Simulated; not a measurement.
With the unnamed program at the r²SCAN level (PAW), BaO in the rock salt structure (Fm-3m) relaxes to a = 5.544 Å. Ba has 6 nearest neighbours from 2.77 Å (octahedral); O has 6 nearest neighbours from 2.77 Å (octahedral). Its formation energy from the elements is -2.74 eV/atom, with no fitted shifts.

It is gapped at this level: 2.38 eV (direct). The valence maximum lies at X and the conduction minimum at X (3 equivalent valleys). The screened hybrid HSE06 puts the gap at 3.32 eV. Gap from r²SCAN with spin–orbit coupling: 2.34 eV. The electron mass is 0.39, 0.39, 1.2 mₑ (principal values). The hole mass is 0.42, 3.6, 3.6 mₑ (principal values).

An equation-of-state fit gives a bulk modulus of 75.8 GPa. The relaxed-ion elastic constants in GPa are C11 = 132, C12 = 48.1, C44 = 34.5. The elastic constants imply a Debye temperature near 299 K. Perturbation theory gives ε∞ = 3.88. Letting the ions move raises it to ε0 = 59.2. Born charges are Ba +2.71, O -2.71 e. The phonon dispersion is stable (no imaginary branch). Without the LO–TO term the highest mode at Γ lies at 3.10 THz. Bader charges are Ba +1.48, O -1.48 e.

Measured, for comparison: gap (eV) 4.40 [temperature not stated; as given in arXiv:2211.14644] against 2.38 (2.34 with spin–orbit coupling); HSE06 3.32; a (Å) 5.540 [room temperature; 300 K; as given in Juan A. Santana, Jaron T. Krogel, Paul R. C. Kent et al., The Journal of Chemical Physics (2016), arXiv:1608.06321] against 5.544; B₀ (GPa) 74.1 [room temperature; 300 K; as given in Juan A. Santana, Jaron T. Krogel, Paul R. C. Kent et al., The Journal of Chemical Physics (2016), arXiv:1608.06321] against 75.8. The calculation is for a static lattice.

The r²SCAN relaxation kept the symmetry of its start. The references are the lowest solids computed at this level, not always the standard phases (solids in place of the gases). Spin–orbit coupling is left out wherever it is not named.

Potentials: the later of the program's two PAW sets.
